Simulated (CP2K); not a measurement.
**OH (SMILES [OH]): URI-MP2/ccGRB-D (density fitting, core potential, ngrids 4, ri svd yes, wfc cutoff 150 Ry)**

What is the vertical doublet–quartet gap of OH at URI-MP2/ccGRB-D (density fitting, core potential, ngrids 4, ri svd yes, wfc cutoff 150 Ry)? 

Program for the calculation: CP2K 2026.2.

2 further runs of the same task are left out: 2 set aside as unsound or not needed.

**What is known from experiment.**

The best established values for the free radical concern the A ²Σ⁺–X ²Π transition. Comb-referenced laser-induced fluorescence on a cold molecular beam puts the v = 0 origin of A at 971954529.2 MHz for ¹⁶OH and at 973940524.8 MHz for ¹⁶OD, the latter with errors of 0.021 and 0.062 MHz [1]. These are origins of an effective Hamiltonian written in N². The stretch is softer in A than in X, so zero-point energy lowers the origin by roughly 280 cm⁻¹ in OH and 200 cm⁻¹ in OD relative to the difference between the potential minima.

For OD, a fit to earlier term values gives 32528.873 cm⁻¹, counted from the lowest X level [2]. This is about 42 cm⁻¹ above the beam value because the zero of energy differs.

The rotational constants of A (v = 0) are 508601.5809 ± 0.0053 MHz for OH and 271124.841 ± 0.013 MHz for OD [1]. For X (v = 0), a global fit from earlier work gives 555661.4693 and 296158.6891 MHz [1], while another set based on earlier data has 18.5504 and 9.8831 cm⁻¹ [2]. The two OH values differ by about 0.016 cm⁻¹, probably through the form of the Hamiltonian. The spin-orbit constant of X in OH, also from earlier data, is −139.0746 cm⁻¹ [2].

Hyperfine constants of A (v = 0) come from fits that join the beam lines to earlier splittings. For the proton, b_F is 772.077 ± 0.026 MHz and c is 161.732 ± 0.068 MHz; for the deuteron they are 118.468 ± 0.020 and 24.863 ± 0.056 MHz, with eQq₀ = 0.277 ± 0.026 MHz [1]. The ratios of H to D, near 6.5, are those expected from the nuclear moments.

The D ²Σ⁻ state was measured by vacuum-ultraviolet Fourier-transform absorption in discharges through water vapour and helium. Counted from the lowest X level, its v = 0 and v = 1 origins are 81798.3457 ± 0.0084 and 84361.745 ± 0.033 cm⁻¹ in OH, and 81904.8700 ± 0.0092 and 83813.5024 ± 0.0059 cm⁻¹ in OD [2]. The vibrational intervals are thus 2563.40 and 1908.63 cm⁻¹. In OD, B is 8.22893 ± 0.00045 cm⁻¹ for v = 0 and 8.0568 ± 0.0059 cm⁻¹ for v = 1 [2].

Matrix values are less direct. The OH stretch lies at 3548.5 cm⁻¹ in irradiated, carbon-doped solid argon at 10 K [4]. A harmonic frequency for the free radical should be roughly 190 cm⁻¹ higher, mostly through anharmonicity, with some 20 cm⁻¹ due to the matrix. In solid neon at 7 K, OH from photolysed trace water shows sharp lines at 308 and 283 nm [3], which match the 0–0 and 1–0 bands of A–X.

The most doubtful value for structural comparison is B = 15.201 ± 0.014 cm⁻¹ for D (v = 0) in OH, a locally perturbed level fitted with higher-order terms [2]. It is about two per cent below what mass scaling from OD gives.

Sources

[1] "Precision spectra of $A\, ^2\Sigma^+,v'=0 \leftarrow X\, ^2\Pi_{3/2},v''=0,J''=3/2$ transitions in $^{16}$OH and $^{16}$OD" (2018, arXiv:1805.10194)
[2] "High-resolution one-photon absorption spectroscopy of the $D\,{}^2\Sigma^- \leftarrow X\,{}^2\Pi$ system of radical OH and OD" (2017, arXiv:1709.02509)
[3] "Can neutral and ionized PAHs be carriers of the UV extinction bump and the diffuse interstellar bands?" (2011, arXiv:1108.2972)
[4] "Laboratory experiments on the low temperature formation of carbonaceous grains in the ISM" (2017, arXiv:1710.08445)

This is context; the session makes no direct comparison.

**1. Starting point**

OH: 2 atoms, total charge 0, spin state doublet. SMILES: `[OH]`. Geometry: relaxed at PBE0-D4/def2-TZVP.

Bond lengths: O1–H2 0.973 Å.

**2. A single-point energy at URI-MP2/ccGRB-D (density fitting, core potential, ngrids 4, ri svd yes, wfc cutoff 150 Ry)**

Contents of molecule.xyz:

```xyz
2

O      0.415880    -0.133150     0.214550
H     -0.415880     0.133150    -0.214550
```

Contents of mol.inp:

```
&GLOBAL
 PROJECT mol
 RUN_TYPE ENERGY
 PRINT_LEVEL MEDIUM
&END

&FORCE_EVAL
 METHOD Quickstep
 &DFT
  BASIS_SET_FILE_NAME BASIS_ccGRB_UZH
  POTENTIAL_FILE_NAME POTENTIAL_UZH
  AUTO_BASIS RI_AUX LARGE
  MULTIPLICITY 2
  UNRESTRICTED_KOHN_SHAM T
  &QS
   METHOD GPW
   EPS_DEFAULT 1.0E-10
  &END
  &MGRID
   CUTOFF 400
   REL_CUTOFF 60
   NGRIDS 4
  &END
  &POISSON
   PERIODIC NONE
   POISSON_SOLVER WAVELET
  &END
  &SCF
   SCF_GUESS ATOMIC
   EPS_SCF 1.0E-06
   MAX_SCF 60
   ADDED_MOS 3
   &DIAGONALIZATION
    ALGORITHM STANDARD
   &END
   &MIXING
    METHOD DIRECT_P_MIXING
    ALPHA 0.4
   &END
  &END
  &XC
   &XC_FUNCTIONAL NONE
   &END
   &HF
    FRACTION 1
    &SCREENING
     EPS_SCHWARZ 1.0E-09
    &END
    &MEMORY
     MAX_MEMORY 1050
    &END
   &END
   &WF_CORRELATION
    &RI_MP2
    &END
    MEMORY 900
    &INTEGRALS
     ERI_METHOD GPW
     &WFC_GPW
      CUTOFF 150
      REL_CUTOFF 35
     &END
    &END
    &RI
     DO_SVD T
     EPS_SVD 1.0E-8
    &END
   &END
  &END
  &PRINT
   &MOMENTS
    PERIODIC F
    REFERENCE COM
    MAX_MOMENT 1
   &END
   &MO ON
    ENERGIES T
    OCCUPATION_NUMBERS T
    NDIGITS 6
    &EACH
     QS_SCF 0
    &END
    ADD_LAST NUMERIC
   &END
   &HIRSHFELD OFF
   &END
  &END
 &END
 &SUBSYS
  &CELL
   ABC 7.8 7.8 7.8
   PERIODIC NONE
  &END
  &TOPOLOGY
   COORD_FILE_NAME molecule.xyz
   COORD_FILE_FORMAT XYZ
   &CENTER_COORDINATES
   &END
  &END
  &KIND O
   BASIS_SET ccGRB-D-q6
   POTENTIAL GTH-PBE0-q6
  &END
  &KIND H
   BASIS_SET ccGRB-D-q1
   POTENTIAL GTH-PBE0-q1
  &END
 &END
&END
```

Launch:

```
$ OMP_NUM_THREADS=1 cp2k.psmp -i mol.inp -o mol.out
```

The program printed:

```text
CP2K| version string:                                       CP2K version 2026.2
[...]
 GLOBAL| Method name                                                        CP2K
[...]
 GLOBAL| Run type                                                         ENERGY
[...]
 DFT| Spin unrestricted (spin-polarized) Kohn-Sham calculation               UKS
 DFT| Multiplicity                                                             2
[...]
 DFT| Charge                                                                   0
[...]
 QS| Method:                                                                 GPW
[...]
 QS| Density cutoff [a.u.]:                                                200.0
[...]
 QS| Relative density cutoff [a.u.]:                                        30.0
[...]
                             - Atoms:                                          2
[...]
                             - Spherical basis functions:                     18
[...]
 Number of electrons:                                                          4
[...]
     1 P_Mix/Diag. 0.40E+00    0.6     0.41839679       -15.9238496336 -1.59E+01
[...]
    15 DIIS/Diag.  0.62E-06    0.4     0.00000048       -16.2615312134 -1.40E-11
  *** SCF run converged in    15 steps ***
[...]
  Overlap energy of the core charge distribution:               0.00000002377079
  Self energy of the core charge distribution:                -42.57032883623186
  Core Hamiltonian energy:                                     12.15753767332546
  Hartree energy:                                              17.71588282923510
  Exchange-correlation energy:                                  0.00000000000000
  Hartree-Fock Exchange energy:                                -3.56462290351654
  Total energy:                                               -16.26153121341705
[...]
  Ideal and single determinant S**2 :                    0.750000       0.755743
[...]
                     Mulliken Population Analysis
 #  Atom  Element  Kind  Atomic population (alpha,beta) Net charge  Spin moment
       1     O        1         3.626752     2.579383    -0.206136     1.047369
       2     H        2         0.373248     0.420617     0.206136    -0.047369
 # Total charge and spin        4.000000     3.000000    -0.000000     1.000000
[...]
  Dipole moment [Debye]
    X= -0.1596925E+01 Y=  0.5112788E+00 Z= -0.8238442E+00  Total=      1.8682332
[...]
 *** WARNING in pw/ps_wavelet_methods.F:234 :: Density non-zero on the ***
 *** edges of the unit cell: wrong results in WAVELET solver           ***
 *** WARNING in pw/ps_wavelet_methods.F:234 :: Density non-zero on the ***
 *** edges of the unit cell: wrong results in WAVELET solver           ***
[...]
 *** WARNING in pw/ps_wavelet_methods.F:234 :: Density non-zero on the ***
 *** edges of the unit cell: wrong results in WAVELET solver           ***
 *** WARNING in pw/ps_wavelet_methods.F:234 :: Density non-zero on the ***
 *** edges of the unit cell: wrong results in WAVELET solver           ***
[...]
 ENERGY| Total FORCE_EVAL ( QS ) energy [hartree]            -16.401859667486796
[...]
```

It took 16 s on 1 thread of Arm Neoverse V1, shared host; peak memory 0.44 GiB.

**3. The quartet at the same level**

molecule.xyz is that of step 2.

Contents of calc.inp:

```
&FORCE_EVAL
   METHOD QS
   &DFT
      BASIS_SET_FILE_NAME BASIS_ccGRB_UZH
      POTENTIAL_FILE_NAME POTENTIAL_UZH
      AUTO_BASIS RI_AUX LARGE
      MULTIPLICITY 4
      UNRESTRICTED_KOHN_SHAM T
      &QS
         METHOD GPW
         EPS_DEFAULT 1.0E-10
      &END
      &MGRID
         CUTOFF 400
         REL_CUTOFF 60
         NGRIDS 4
      &END
      &POISSON
         PERIODIC NONE
         POISSON_SOLVER WAVELET
      &END
      &SCF
         SCF_GUESS ATOMIC
         EPS_SCF 1.0E-06
         MAX_SCF 60
         ADDED_MOS 3
         &DIAGONALIZATION
            ALGORITHM STANDARD
         &END
         &MIXING
            METHOD DIRECT_P_MIXING
            ALPHA 0.4
         &END
      &END
      &XC
         &XC_FUNCTIONAL NONE
         &END
         &HF
            FRACTION 1
            &SCREENING
               EPS_SCHWARZ 1.0E-09
            &END
            &MEMORY
               MAX_MEMORY 1050
            &END
         &END
         &WF_CORRELATION
            &RI_MP2
            &END
            MEMORY 900
            &INTEGRALS
               ERI_METHOD GPW
               &WFC_GPW
                  CUTOFF 150
                  REL_CUTOFF 35
               &END
            &END
            &RI
               DO_SVD T
               EPS_SVD 1.0E-8
            &END
         &END
      &END
      &PRINT
         &MOMENTS
            PERIODIC F
            REFERENCE COM
            MAX_MOMENT 1
         &END
         &MO ON
            ENERGIES T
            OCCUPATION_NUMBERS T
            NDIGITS 6
            &EACH
               QS_SCF 0
            &END
            ADD_LAST NUMERIC
         &END
         &HIRSHFELD OFF
         &END
      &END
   &END
   &SUBSYS
      &CELL
         ABC 7.8 7.8 7.8
         PERIODIC NONE
      &END
      &TOPOLOGY
         COORD_FILE_NAME molecule.xyz
         COORD_FILE_FORMAT XYZ
         &CENTER_COORDINATES
         &END
      &END
      &KIND O
         BASIS_SET ccGRB-D-q6
         POTENTIAL GTH-PBE0-q6
      &END
      &KIND H
         BASIS_SET ccGRB-D-q1
         POTENTIAL GTH-PBE0-q1
      &END
   &END
&END

&GLOBAL
   PROJECT_NAME calc
   RUN_TYPE ENERGY
   PRINT_LEVEL MEDIUM
&END
```

Launch:

```
$ OMP_NUM_THREADS=1 cp2k.psmp -i calc.inp -o calc.out
```

The program printed, cut to the lines that bear on the results:

```text
CP2K| version string:                                       CP2K version 2026.2
[...]
 GLOBAL| Method name                                                        CP2K
[...]
 GLOBAL| Run type                                                         ENERGY
[...]
 DFT| Spin unrestricted (spin-polarized) Kohn-Sham calculation               UKS
 DFT| Multiplicity                                                             4
[...]
 DFT| Charge                                                                   0
[...]
 QS| Method:                                                                 GPW
[...]
 QS| Density cutoff [a.u.]:                                                200.0
[...]
 QS| Relative density cutoff [a.u.]:                                        30.0
[...]
                             - Atoms:                                          2
[...]
                             - Spherical basis functions:                     18
[...]
 Number of electrons:                                                          5
[...]
     1 P_Mix/Diag. 0.40E+00    0.6     1.00717835       -16.4266949266 -1.64E+01
[...]
    16 DIIS/Diag.  0.68E-06    0.4     0.00000061       -16.0110718316 -4.46E-12
  *** SCF run converged in    16 steps ***
[...]
  Overlap energy of the core charge distribution:               0.00000002377079
  Self energy of the core charge distribution:                -42.57032883623186
  Core Hamiltonian energy:                                     12.08259094180625
  Hartree energy:                                              17.98010082934116
  Exchange-correlation energy:                                  0.00000000000000
  Hartree-Fock Exchange energy:                                -3.50343479025995
  Total energy:                                               -16.01107183157361
[...]
  Ideal and single determinant S**2 :                    3.750000       3.759838
[...]
                     Mulliken Population Analysis
 #  Atom  Element  Kind  Atomic population (alpha,beta) Net charge  Spin moment
       1     O        1         3.684006     1.676472     0.639522     2.007534
[...]
  Dipole moment [Debye]
    X=  0.2448508E+01 Y= -0.7839247E+00 Z=  0.1263168E+01  Total=      2.8644933
[...]
 *** WARNING in pw/ps_wavelet_methods.F:234 :: Density non-zero on the ***
 *** edges of the unit cell: wrong results in WAVELET solver           ***
[...]
 ENERGY| Total FORCE_EVAL ( QS ) energy [hartree]            -16.114389894446791
[...]
```

Run time: 17 s. Hardware: 1 thread of Arm Neoverse V1, shared host; peak memory 0.44 GiB.

**4. Outcome**

At URI-MP2/ccGRB-D (density fitting, core potential, ngrids 4, ri svd yes, wfc cutoff 150 Ry):

| quantity | value |
| --- | --- |
| doublet: total energy | -16.40186 Eh |
| doublet: dipole moment (of the density that the program reports) | 1.87 D |
| doublet: HOMO energy (Hartree–Fock orbitals) (highest over α and β) | -13.75 eV |
| doublet: LUMO energy (Hartree–Fock orbitals) (lowest over α and β) | 3.04 eV |
| doublet: correlation energy | -140.3 mEh |
| doublet: ⟨S²⟩ of the reference determinant | 0.756 |
| quartet: total energy | -16.11439 Eh |
| quartet: dipole moment (of the density that the program reports) | 2.86 D |
| quartet: HOMO energy (Hartree–Fock orbitals) (highest over α and β) | -4.64 eV |
| quartet: LUMO energy (Hartree–Fock orbitals) (lowest over α and β) | -0.50 eV |
| quartet: correlation energy | -103.3 mEh |
| quartet: ⟨S²⟩ of the reference determinant | 3.760 |
| vertical energy of the quartet above the doublet | 7.822 eV |

In words: At this shape the quartet lies 7.82 eV (755 kJ/mol) above the doublet.
